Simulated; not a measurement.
**SiNH5 (singlet): B3LYP, r2SCAN0, wB97X-V over a scan of the distance N1–H4 along a hydrogen transfer, cc-pVDZ**

How well do these functionals follow the top wave-function level for SiNH5 (singlet) over a scan of the distance N1–H4 along a hydrogen transfer?

Program: an electronic-structure code, Gaussian basis. Level of theory: cc-pVDZ, all electrons in the functionals. These are calculated values, not measurements.

Plan: B3LYP, r2SCAN0, wB97X-V, at 0.942 Å; 1.012 Å; 1.110 Å; 1.207 Å; 1.305 Å; 1.402 Å; 1.499 Å; 1.597 Å; 1.694 Å.

10 further runs of the same task are left out: 2 for a mislabelled method, 8 that didn't finish.

## Step 1: The system

The geometry derives from fragments relaxed apart (PBE0/def2-TZVP) and kept rigid, so it is no stationary point. A hydrogen atom is moved between rigid fragments.

7 atoms, charge 0, spin multiplicity 1.

Atoms are counted from 1 here; the program's logs count them from 0.

Bond lengths: N1–H2 1.012 Å, N1–H3 1.012 Å, N1–H4 1.012 Å, Si5–H6 1.526 Å, Si5–H7 1.526 Å. Angles: H2–N1–H3 107.1°, H2–N1–H4 107.1°, H3–N1–H4 107.1°, H6–Si5–H7 91.2°.

As a file:

```xyz
7
charge 0, multiplicity 1
N    -2.0367    0.0253   -0.0188
H    -2.3340    0.9931   -0.0188
H    -2.3340   -0.3770    0.8614
H    -1.0242    0.0253   -0.0188
Si    1.0973    0.0253   -0.0188
H     1.7095   -0.8490    1.0712
H     1.7095   -0.8490   -1.1088
```

No dispersion term is added; wB97X-V holds VV10 nonlocal correlation. B3LYP takes the VWN-RPA correlation.

The geometry shown and the zero of energy belong to the point 1.012 Å. The yardstick, UCCSD(T), and other wave-function levels (R restricted, U unrestricted, valence and pair active spaces) come from earlier runs.

## Step 2: B3LYP, 0.942 Å

File in.yaml:

```yaml
crystal:
  periodic: [false, false, false]
  atoms:
    - {symbol: N, position_ang: [-2.035182, 0.025300, -0.018825]}
    - {symbol: H, position_ang: [-2.332462, 0.993134, -0.018825]}
    - {symbol: H, position_ang: [-2.332461, -0.376999, 0.861435]}
    - {symbol: H, position_ang: [-1.093182, 0.025300, -0.018825]}
    - {symbol: Si, position_ang: [1.098818, 0.025300, -0.018825]}
    - {symbol: H, position_ang: [1.710998, -0.848984, 1.071187]}
    - {symbol: H, position_ang: [1.710998, -0.848984, -1.108837]}
basis:
  gaussian: {orbitals: cc-pVDZ}
magnetization: {spin_polarized: true, initial_magnetization: 0}
hamiltonian: {xc: {name: B3LYP}}
```

Run with:

```sh
$ dft run in.yaml --threads 1 --pin off --events-out ev --progress --plain --max-ram 2393MiB
```

What it wrote, shortened:

```text
Functional definition: B3LYP
  name "B3LYP"
  cite "Stephens, Devlin, Chabalowski & Frisch, J. Phys. Chem. 98, 11623 (1994) doi:10.1021/j100096a001"
  cite "Becke, Phys. Rev. A 38, 3098 (1988) doi:10.1103/PhysRevA.38.3098"
  cite "Lee, Yang & Parr, Phys. Rev. B 37, 785 (1988) doi:10.1103/PhysRevB.37.785"
  cite "Vosko, Wilk & Nusair, Can. J. Phys. 58, 1200 (1980) doi:10.1139/p80-159"
[...]
534 factors; integrals over basis functions are off by at most 1.3e-3 eV
[...]
mean field -9447.02959768 eV, -347.1719342881 hartree, gradient 2.0e-6 eV, S^2 0.000000; 1 other end points of the search recorded, 0 dependent functions left out
reference -9447.02984015 eV, -347.1719431987 hartree; 13, 13 occupied and 44, 44 virtual orbitals, 534 factors
Total energy: -9447.02984015 eV, -347.1719431987 hartree
```

Run time: 4.6 s. Hardware: 1 thread of Intel Xeon Platinum 8488C, shared host.

From the report: ⟨S²⟩ of the determinant 0.000 (pure singlet: 0.00).

## Step 3: B3LYP, 1.012 Å

File in.yaml:

```yaml
crystal:
  periodic: [false, false, false]
  atoms:
    - {symbol: N, position_ang: [-2.036689, 0.025300, -0.018825]}
    - {symbol: H, position_ang: [-2.333969, 0.993134, -0.018825]}
    - {symbol: H, position_ang: [-2.333968, -0.376999, 0.861435]}
    - {symbol: H, position_ang: [-1.024229, 0.025300, -0.018825]}
    - {symbol: Si, position_ang: [1.097311, 0.025300, -0.018825]}
    - {symbol: H, position_ang: [1.709491, -0.848984, 1.071187]}
    - {symbol: H, position_ang: [1.709491, -0.848984, -1.108837]}
basis:
  gaussian: {orbitals: cc-pVDZ}
magnetization: {spin_polarized: true, initial_magnetization: 0}
hamiltonian: {xc: {name: B3LYP}}
```

The command is unchanged.

What it wrote, shortened:

```text
Functional definition: B3LYP
  name "B3LYP"
  cite "Stephens, Devlin, Chabalowski & Frisch, J. Phys. Chem. 98, 11623 (1994) doi:10.1021/j100096a001"
  cite "Becke, Phys. Rev. A 38, 3098 (1988) doi:10.1103/PhysRevA.38.3098"
  cite "Lee, Yang & Parr, Phys. Rev. B 37, 785 (1988) doi:10.1103/PhysRevB.37.785"
  cite "Vosko, Wilk & Nusair, Can. J. Phys. 58, 1200 (1980) doi:10.1139/p80-159"
[...]
534 factors; integrals over basis functions are off by at most 1.3e-3 eV
[...]
mean field -9447.18340597 eV, -347.1775866387 hartree, gradient 2.6e-6 eV, S^2 0.000000; 1 other end points of the search recorded, 0 dependent functions left out
reference -9447.18364853 eV, -347.1775955524 hartree; 13, 13 occupied and 44, 44 virtual orbitals, 534 factors
Total energy: -9447.18364853 eV, -347.1775955524 hartree
```

It took 5.5 s on 1 thread of Intel Xeon Platinum 8488C, shared host.

From the report: ⟨S²⟩ of the determinant 0.000 (pure singlet: 0.00).

## Step 4: B3LYP, 1.110 Å

File in.yaml:

```yaml
crystal:
  periodic: [false, false, false]
  atoms:
    - {symbol: N, position_ang: [-2.038775, 0.025300, -0.018825]}
    - {symbol: H, position_ang: [-2.336055, 0.993134, -0.018825]}
    - {symbol: H, position_ang: [-2.336054, -0.376999, 0.861435]}
    - {symbol: H, position_ang: [-0.928775, 0.025300, -0.018825]}
    - {symbol: Si, position_ang: [1.095225, 0.025300, -0.018825]}
    - {symbol: H, position_ang: [1.707405, -0.848984, 1.071187]}
    - {symbol: H, position_ang: [1.707405, -0.848984, -1.108837]}
basis:
  gaussian: {orbitals: cc-pVDZ}
magnetization: {spin_polarized: true, initial_magnetization: 0}
hamiltonian: {xc: {name: B3LYP}}
```

Launched as before.

What it wrote, shortened:

```text
Functional definition: B3LYP
  name "B3LYP"
  cite "Stephens, Devlin, Chabalowski & Frisch, J. Phys. Chem. 98, 11623 (1994) doi:10.1021/j100096a001"
  cite "Becke, Phys. Rev. A 38, 3098 (1988) doi:10.1103/PhysRevA.38.3098"
  cite "Lee, Yang & Parr, Phys. Rev. B 37, 785 (1988) doi:10.1103/PhysRevB.37.785"
  cite "Vosko, Wilk & Nusair, Can. J. Phys. 58, 1200 (1980) doi:10.1139/p80-159"
[...]
536 factors; integrals over basis functions are off by at most 1.3e-3 eV
[...]
mean field -9447.05571082 eV, -347.1728939282 hartree, gradient 1.1e-5 eV, S^2 0.000000; 1 other end points of the search recorded, 0 dependent functions left out
reference -9447.05595342 eV, -347.1729028437 hartree; 13, 13 occupied and 44, 44 virtual orbitals, 536 factors
Total energy: -9447.05595342 eV, -347.1729028437 hartree
```

Run time: 4.7 s. Hardware: 1 thread of Intel Xeon Platinum 8488C, shared host.

From the report: ⟨S²⟩ of the determinant 0.000 (pure singlet: 0.00).

From 1.012 Å: +0.128 eV.

## Step 5: B3LYP, 1.207 Å

File in.yaml:

```yaml
crystal:
  periodic: [false, false, false]
  atoms:
    - {symbol: N, position_ang: [-2.040849, 0.025300, -0.018825]}
    - {symbol: H, position_ang: [-2.338129, 0.993134, -0.018825]}
    - {symbol: H, position_ang: [-2.338129, -0.376999, 0.861435]}
    - {symbol: H, position_ang: [-0.833849, 0.025300, -0.018825]}
    - {symbol: Si, position_ang: [1.093151, 0.025300, -0.018825]}
    - {symbol: H, position_ang: [1.705331, -0.848984, 1.071187]}
    - {symbol: H, position_ang: [1.705331, -0.848984, -1.108837]}
basis:
  gaussian: {orbitals: cc-pVDZ}
magnetization: {spin_polarized: true, initial_magnetization: 0}
hamiltonian: {xc: {name: B3LYP}}
```

Launched as before.

What it wrote, shortened:

```text
Functional definition: B3LYP
  name "B3LYP"
  cite "Stephens, Devlin, Chabalowski & Frisch, J. Phys. Chem. 98, 11623 (1994) doi:10.1021/j100096a001"
  cite "Becke, Phys. Rev. A 38, 3098 (1988) doi:10.1103/PhysRevA.38.3098"
  cite "Lee, Yang & Parr, Phys. Rev. B 37, 785 (1988) doi:10.1103/PhysRevB.37.785"
  cite "Vosko, Wilk & Nusair, Can. J. Phys. 58, 1200 (1980) doi:10.1139/p80-159"
[...]
537 factors; integrals over basis functions are off by at most 1.3e-3 eV
[...]
mean field -9446.73112248 eV, -347.1609655267 hartree, gradient 6.1e-6 eV, S^2 0.000000; 1 other end points of the search recorded, 0 dependent functions left out
reference -9446.73136509 eV, -347.1609744426 hartree; 13, 13 occupied and 44, 44 virtual orbitals, 537 factors
Total energy: -9446.73136509 eV, -347.1609744426 hartree
```

It took 6 s on 1 thread of Intel Xeon Platinum 8488C, shared host.

From the report: ⟨S²⟩ of the determinant 0.000 (pure singlet: 0.00).

From 1.012 Å: +0.452 eV.

## Step 6: B3LYP, 1.305 Å

File in.yaml:

```yaml
crystal:
  periodic: [false, false, false]
  atoms:
    - {symbol: N, position_ang: [-2.042945, 0.025300, -0.018825]}
    - {symbol: H, position_ang: [-2.340225, 0.993134, -0.018825]}
    - {symbol: H, position_ang: [-2.340224, -0.376999, 0.861435]}
    - {symbol: H, position_ang: [-0.737945, 0.025300, -0.018825]}
    - {symbol: Si, position_ang: [1.091055, 0.025300, -0.018825]}
    - {symbol: H, position_ang: [1.703235, -0.848984, 1.071187]}
    - {symbol: H, position_ang: [1.703235, -0.848984, -1.108837]}
basis:
  gaussian: {orbitals: cc-pVDZ}
magnetization: {spin_polarized: true, initial_magnetization: 0}
hamiltonian: {xc: {name: B3LYP}}
```

Same command.

What it wrote, shortened:

```text
Functional definition: B3LYP
  name "B3LYP"
  cite "Stephens, Devlin, Chabalowski & Frisch, J. Phys. Chem. 98, 11623 (1994) doi:10.1021/j100096a001"
  cite "Becke, Phys. Rev. A 38, 3098 (1988) doi:10.1103/PhysRevA.38.3098"
  cite "Lee, Yang & Parr, Phys. Rev. B 37, 785 (1988) doi:10.1103/PhysRevB.37.785"
  cite "Vosko, Wilk & Nusair, Can. J. Phys. 58, 1200 (1980) doi:10.1139/p80-159"
[...]
537 factors; integrals over basis functions are off by at most 1.3e-3 eV
[...]
mean field -9446.33594916 eV, -347.1464431750 hartree, gradient 8.9e-6 eV, S^2 0.042080; 3 other end points of the search recorded, 0 dependent functions left out
reference -9446.33619176 eV, -347.1464520907 hartree; 13, 13 occupied and 44, 44 virtual orbitals, 537 factors
Total energy: -9446.33619176 eV, -347.1464520907 hartree
```

Wall time 11 s (1 thread of Intel Xeon Platinum 8488C, shared host).

From the report: ⟨S²⟩ of the determinant 0.042 (pure singlet: 0.00).

From 1.012 Å: +0.847 eV.

## Step 7: B3LYP, 1.402 Å

File in.yaml:

```yaml
crystal:
  periodic: [false, false, false]
  atoms:
    - {symbol: N, position_ang: [-2.045020, 0.025300, -0.018825]}
    - {symbol: H, position_ang: [-2.342299, 0.993134, -0.018825]}
    - {symbol: H, position_ang: [-2.342299, -0.376999, 0.861435]}
    - {symbol: H, position_ang: [-0.643020, 0.025300, -0.018825]}
    - {symbol: Si, position_ang: [1.088980, 0.025300, -0.018825]}
    - {symbol: H, position_ang: [1.701161, -0.848984, 1.071187]}
    - {symbol: H, position_ang: [1.701161, -0.848984, -1.108837]}
basis:
  gaussian: {orbitals: cc-pVDZ}
magnetization: {spin_polarized: true, initial_magnetization: 0}
hamiltonian: {xc: {name: B3LYP}}
```

Same command.

What it wrote, shortened:

```text
Functional definition: B3LYP
  name "B3LYP"
  cite "Stephens, Devlin, Chabalowski & Frisch, J. Phys. Chem. 98, 11623 (1994) doi:10.1021/j100096a001"
  cite "Becke, Phys. Rev. A 38, 3098 (1988) doi:10.1103/PhysRevA.38.3098"
  cite "Lee, Yang & Parr, Phys. Rev. B 37, 785 (1988) doi:10.1103/PhysRevB.37.785"
  cite "Vosko, Wilk & Nusair, Can. J. Phys. 58, 1200 (1980) doi:10.1139/p80-159"
[...]
536 factors; integrals over basis functions are off by at most 1.4e-3 eV
[...]
mean field -9445.99151661 eV, -347.1337855123 hartree, gradient 2.0e-5 eV, S^2 0.352449; 3 other end points of the search recorded, 0 dependent functions left out
reference -9445.99175903 eV, -347.1337944211 hartree; 13, 13 occupied and 44, 44 virtual orbitals, 536 factors
Total energy: -9445.99175903 eV, -347.1337944211 hartree
```

Run time: 7 s. Hardware: 1 thread of Intel Xeon Platinum 8488C, shared host.

From the report: ⟨S²⟩ of the determinant 0.352 (pure singlet: 0.00).

From 1.012 Å: +1.192 eV.

## Step 8: B3LYP, 1.499 Å

File in.yaml:

```yaml
crystal:
  periodic: [false, false, false]
  atoms:
    - {symbol: N, position_ang: [-2.047094, 0.025300, -0.018825]}
    - {symbol: H, position_ang: [-2.344374, 0.993134, -0.018825]}
    - {symbol: H, position_ang: [-2.344373, -0.376999, 0.861435]}
    - {symbol: H, position_ang: [-0.548094, 0.025300, -0.018825]}
    - {symbol: Si, position_ang: [1.086906, 0.025300, -0.018825]}
    - {symbol: H, position_ang: [1.699086, -0.848984, 1.071187]}
    - {symbol: H, position_ang: [1.699086, -0.848984, -1.108837]}
basis:
  gaussian: {orbitals: cc-pVDZ}
magnetization: {spin_polarized: true, initial_magnetization: 0}
hamiltonian: {xc: {name: B3LYP}}
```

Same command.

What it wrote, shortened:

```text
Functional definition: B3LYP
  name "B3LYP"
  cite "Stephens, Devlin, Chabalowski & Frisch, J. Phys. Chem. 98, 11623 (1994) doi:10.1021/j100096a001"
  cite "Becke, Phys. Rev. A 38, 3098 (1988) doi:10.1103/PhysRevA.38.3098"
  cite "Lee, Yang & Parr, Phys. Rev. B 37, 785 (1988) doi:10.1103/PhysRevB.37.785"
  cite "Vosko, Wilk & Nusair, Can. J. Phys. 58, 1200 (1980) doi:10.1139/p80-159"
[...]
537 factors; integrals over basis functions are off by at most 1.4e-3 eV
[...]
mean field -9445.76399319 eV, -347.1254241808 hartree, gradient 7.4e-6 eV, S^2 0.606953; 5 other end points of the search recorded, 0 dependent functions left out
reference -9445.76423602 eV, -347.1254331048 hartree; 13, 13 occupied and 44, 44 virtual orbitals, 537 factors
Total energy: -9445.76423602 eV, -347.1254331048 hartree
```

It took 10 s on 1 thread of Intel Xeon Platinum 8488C, shared host.

From the report: ⟨S²⟩ of the determinant 0.607 (pure singlet: 0.00). The determinant is far from a pure spin state, so its energy mixes those of several spin states (harmless only where they are near-degenerate, as at dissociation).

From 1.012 Å: +1.419 eV.

## Step 9: B3LYP, 1.597 Å

File in.yaml:

```yaml
crystal:
  periodic: [false, false, false]
  atoms:
    - {symbol: N, position_ang: [-2.049190, 0.025300, -0.018825]}
    - {symbol: H, position_ang: [-2.346470, 0.993134, -0.018825]}
    - {symbol: H, position_ang: [-2.346469, -0.376999, 0.861435]}
    - {symbol: H, position_ang: [-0.452190, 0.025300, -0.018825]}
    - {symbol: Si, position_ang: [1.084810, 0.025300, -0.018825]}
    - {symbol: H, position_ang: [1.696991, -0.848984, 1.071187]}
    - {symbol: H, position_ang: [1.696991, -0.848984, -1.108837]}
basis:
  gaussian: {orbitals: cc-pVDZ}
magnetization: {spin_polarized: true, initial_magnetization: 0}
hamiltonian: {xc: {name: B3LYP}}
```

Launched as before.

What it wrote, shortened:

```text
Functional definition: B3LYP
  name "B3LYP"
  cite "Stephens, Devlin, Chabalowski & Frisch, J. Phys. Chem. 98, 11623 (1994) doi:10.1021/j100096a001"
  cite "Becke, Phys. Rev. A 38, 3098 (1988) doi:10.1103/PhysRevA.38.3098"
  cite "Lee, Yang & Parr, Phys. Rev. B 37, 785 (1988) doi:10.1103/PhysRevB.37.785"
  cite "Vosko, Wilk & Nusair, Can. J. Phys. 58, 1200 (1980) doi:10.1139/p80-159"
[...]
537 factors; integrals over basis functions are off by at most 1.2e-3 eV
[...]
mean field -9445.61617605 eV, -347.1199920013 hartree, gradient 1.4e-5 eV, S^2 0.769775; 3 other end points of the search recorded, 0 dependent functions left out
reference -9445.61641871 eV, -347.1200009189 hartree; 13, 13 occupied and 44, 44 virtual orbitals, 537 factors
Total energy: -9445.61641871 eV, -347.1200009189 hartree
```

Wall time 8 s (1 thread of Intel Xeon Platinum 8488C, shared host).

From the report: ⟨S²⟩ of the determinant 0.770 (pure singlet: 0.00). The determinant is far from a pure spin state, so its energy mixes those of several spin states (harmless only where they are near-degenerate, as at dissociation).

From 1.012 Å: +1.567 eV.

## Step 10: B3LYP, 1.694 Å

File in.yaml:

```yaml
crystal:
  periodic: [false, false, false]
  atoms:
    - {symbol: N, position_ang: [-2.051264, 0.025300, -0.018825]}
    - {symbol: H, position_ang: [-2.348544, 0.993134, -0.018825]}
    - {symbol: H, position_ang: [-2.348543, -0.376999, 0.861435]}
    - {symbol: H, position_ang: [-0.357264, 0.025300, -0.018825]}
    - {symbol: Si, position_ang: [1.082736, 0.025300, -0.018825]}
    - {symbol: H, position_ang: [1.694916, -0.848984, 1.071187]}
    - {symbol: H, position_ang: [1.694916, -0.848984, -1.108837]}
basis:
  gaussian: {orbitals: cc-pVDZ}
magnetization: {spin_polarized: true, initial_magnetization: 0}
hamiltonian: {xc: {name: B3LYP}}
```

The command is unchanged.

What it wrote, shortened:

```text
Functional definition: B3LYP
  name "B3LYP"
  cite "Stephens, Devlin, Chabalowski & Frisch, J. Phys. Chem. 98, 11623 (1994) doi:10.1021/j100096a001"
  cite "Becke, Phys. Rev. A 38, 3098 (1988) doi:10.1103/PhysRevA.38.3098"
  cite "Lee, Yang & Parr, Phys. Rev. B 37, 785 (1988) doi:10.1103/PhysRevB.37.785"
  cite "Vosko, Wilk & Nusair, Can. J. Phys. 58, 1200 (1980) doi:10.1139/p80-159"
[...]
535 factors; integrals over basis functions are off by at most 1.3e-3 eV
[...]
mean field -9445.45644619 eV, -347.1141220371 hartree, gradient 1.5e-5 eV, S^2 0.863371; 3 other end points of the search recorded, 0 dependent functions left out
reference -9445.45668845 eV, -347.1141309400 hartree; 13, 13 occupied and 44, 44 virtual orbitals, 535 factors
Total energy: -9445.45668845 eV, -347.1141309400 hartree
```

It took 8 s on 1 thread of Intel Xeon Platinum 8488C, shared host.

From the report: ⟨S²⟩ of the determinant 0.863 (pure singlet: 0.00). The determinant is far from a pure spin state, so its energy mixes those of several spin states (harmless only where they are near-degenerate, as at dissociation).

From 1.012 Å: +1.727 eV.

## Step 11: r2SCAN0, 0.942 Å

File in.yaml:

```yaml
crystal:
  periodic: [false, false, false]
  atoms:
    - {symbol: N, position_ang: [-2.035182, 0.025300, -0.018825]}
    - {symbol: H, position_ang: [-2.332462, 0.993134, -0.018825]}
    - {symbol: H, position_ang: [-2.332461, -0.376999, 0.861435]}
    - {symbol: H, position_ang: [-1.093182, 0.025300, -0.018825]}
    - {symbol: Si, position_ang: [1.098818, 0.025300, -0.018825]}
    - {symbol: H, position_ang: [1.710998, -0.848984, 1.071187]}
    - {symbol: H, position_ang: [1.710998, -0.848984, -1.108837]}
basis:
  gaussian: {orbitals: cc-pVDZ}
magnetization: {spin_polarized: true, initial_magnetization: 0}
hamiltonian: {xc: {name: r2SCAN0}}
```

The command is unchanged.

What it wrote, shortened:

```text
Functional definition: r2SCAN0
  name "r2SCAN0"
  cite "Bursch, Neugebauer, Ehlert & Grimme, J. Chem. Phys. 156, 134105 (2022) doi:10.1063/5.0086040"
  cite "Furness, Kaplan, Ning, Perdew & Sun, J. Phys. Chem. Lett. 11, 8208 (2020) doi:10.1021/acs.jpclett.0c02405"
  cite "Furness, Kaplan, Ning, Perdew & Sun, J. Phys. Chem. Lett. 11, 9248 (2020) doi:10.1021/acs.jpclett.0c03077"
  parent r2scan
[...]
534 factors; integrals over basis functions are off by at most 1.3e-3 eV
[...]
mean field -9444.23076436 eV, -347.0690790608 hartree, gradient 2.4e-5 eV, S^2 0.173390; 3 other end points of the search recorded, 0 dependent functions left out
reference -9444.23077274 eV, -347.0690793688 hartree; 13, 13 occupied and 44, 44 virtual orbitals, 534 factors
Total energy: -9444.23077274 eV, -347.0690793688 hartree
```

Wall time 12 s (1 thread of Intel Xeon Platinum 8488C, shared host).

From the report: ⟨S²⟩ of the determinant 0.173 (pure singlet: 0.00).

## Step 12: r2SCAN0, 1.012 Å

File in.yaml:

```yaml
crystal:
  periodic: [false, false, false]
  atoms:
    - {symbol: N, position_ang: [-2.036689, 0.025300, -0.018825]}
    - {symbol: H, position_ang: [-2.333969, 0.993134, -0.018825]}
    - {symbol: H, position_ang: [-2.333968, -0.376999, 0.861435]}
    - {symbol: H, position_ang: [-1.024229, 0.025300, -0.018825]}
    - {symbol: Si, position_ang: [1.097311, 0.025300, -0.018825]}
    - {symbol: H, position_ang: [1.709491, -0.848984, 1.071187]}
    - {symbol: H, position_ang: [1.709491, -0.848984, -1.108837]}
basis:
  gaussian: {orbitals: cc-pVDZ}
magnetization: {spin_polarized: true, initial_magnetization: 0}
hamiltonian: {xc: {name: r2SCAN0}}
```

Same command.

What it wrote, shortened:

```text
Functional definition: r2SCAN0
  name "r2SCAN0"
  cite "Bursch, Neugebauer, Ehlert & Grimme, J. Chem. Phys. 156, 134105 (2022) doi:10.1063/5.0086040"
  cite "Furness, Kaplan, Ning, Perdew & Sun, J. Phys. Chem. Lett. 11, 8208 (2020) doi:10.1021/acs.jpclett.0c02405"
  cite "Furness, Kaplan, Ning, Perdew & Sun, J. Phys. Chem. Lett. 11, 9248 (2020) doi:10.1021/acs.jpclett.0c03077"
  parent r2scan
[...]
534 factors; integrals over basis functions are off by at most 1.3e-3 eV
[...]
mean field -9444.36870262 eV, -347.0741481982 hartree, gradient 2.7e-5 eV, S^2 0.174882; 3 other end points of the search recorded, 0 dependent functions left out
reference -9444.36871100 eV, -347.0741485062 hartree; 13, 13 occupied and 44, 44 virtual orbitals, 534 factors
Total energy: -9444.36871100 eV, -347.0741485062 hartree
```

Run time: 12 s. Hardware: 1 thread of Intel Xeon Platinum 8488C, shared host.

From the report: ⟨S²⟩ of the determinant 0.175 (pure singlet: 0.00).

## Step 13: r2SCAN0, 1.110 Å

File in.yaml:

```yaml
crystal:
  periodic: [false, false, false]
  atoms:
    - {symbol: N, position_ang: [-2.038775, 0.025300, -0.018825]}
    - {symbol: H, position_ang: [-2.336055, 0.993134, -0.018825]}
    - {symbol: H, position_ang: [-2.336054, -0.376999, 0.861435]}
    - {symbol: H, position_ang: [-0.928775, 0.025300, -0.018825]}
    - {symbol: Si, position_ang: [1.095225, 0.025300, -0.018825]}
    - {symbol: H, position_ang: [1.707405, -0.848984, 1.071187]}
    - {symbol: H, position_ang: [1.707405, -0.848984, -1.108837]}
basis:
  gaussian: {orbitals: cc-pVDZ}
magnetization: {spin_polarized: true, initial_magnetization: 0}
hamiltonian: {xc: {name: r2SCAN0}}
```

Launched as before.

What it wrote, shortened:

```text
Functional definition: r2SCAN0
  name "r2SCAN0"
  cite "Bursch, Neugebauer, Ehlert & Grimme, J. Chem. Phys. 156, 134105 (2022) doi:10.1063/5.0086040"
  cite "Furness, Kaplan, Ning, Perdew & Sun, J. Phys. Chem. Lett. 11, 8208 (2020) doi:10.1021/acs.jpclett.0c02405"
  cite "Furness, Kaplan, Ning, Perdew & Sun, J. Phys. Chem. Lett. 11, 9248 (2020) doi:10.1021/acs.jpclett.0c03077"
  parent r2scan
[...]
536 factors; integrals over basis functions are off by at most 1.3e-3 eV
[...]
mean field -9444.21832877 eV, -347.0686220613 hartree, gradient 3.1e-5 eV, S^2 0.195267; 3 other end points of the search recorded, 0 dependent functions left out
reference -9444.21833716 eV, -347.0686223695 hartree; 13, 13 occupied and 44, 44 virtual orbitals, 536 factors
Total energy: -9444.21833716 eV, -347.0686223695 hartree
```

Wall time 12 s (1 thread of Intel Xeon Platinum 8488C, shared host).

From the report: ⟨S²⟩ of the determinant 0.195 (pure singlet: 0.00).

From 1.012 Å: +0.150 eV.

(Part 1 of 3 ends here.)
